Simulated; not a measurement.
With plane-wave PAW r²SCAN, SnO2 in the rutile structure (P4_2/mnm) relaxes to a = 4.760 Å, c = 3.201 Å. Sn has 6 nearest neighbours from 2.06 Å (octahedral); O has 3 nearest neighbours from 2.06 Å (trigonal planar). Against the elements it lies at -1.84 eV/atom, with no fitted shifts.

It is gapped at this level: 1.77 eV (direct). The valence maximum lies at Γ and the conduction minimum at Γ. The screened hybrid HSE06 puts the gap at 2.84 eV. Gap from r²SCAN with spin–orbit coupling: 1.77 eV. Electrons at the band edge weigh 0.19, 0.23, 0.23 mₑ (principal values). The hole mass is 1.3, 1.3, 1.7 mₑ (principal values).

The bulk modulus is 201 GPa. The relaxed-ion elastic constants in GPa are C11 = 254, C12 = 175, C13 = 152, C33 = 438, C44 = 99.5, C66 = 205. The elastic constants imply a Debye temperature near 547 K. Perturbation theory gives ε∞ = 4.00 (xx = yy), 4.35 (zz). Letting the ions move raises it to ε0 = 11.9 (xx = yy), 9.58 (zz). Born charges are Sn +4.27, O -2.14 e. Without the LO–TO term the highest mode at Γ lies at 764 cm^-1. Bader charges are Sn +2.62, O -1.31 e.

Measured, for comparison: a (Å) 4.737 [room temperature; as given in Zenji Hiroi, Progress in Solid State Chemistry (2015), arXiv:1503.02262] against 4.760; c (Å) 3.186 [room temperature; as given in Zenji Hiroi, Progress in Solid State Chemistry (2015), arXiv:1503.02262] against 3.201; ε∞ 4.06 [temperature not stated; as given in Jiangang He, Cesare Franchini, Journal of Physics Condensed Matter (2017), arXiv:1706.08159] against 4.12. The calculation is for a static lattice.

The r²SCAN relaxation kept the symmetry of its start; of distortions, only those at the zone centre were tested. The references are the lowest solids computed at this level, not always the standard phases (solids in place of the gases). Scalar-relativistic: spin–orbit coupling is off unless named, which matters more the heavier the elements.

Potentials: the later of the program's two PAW sets.
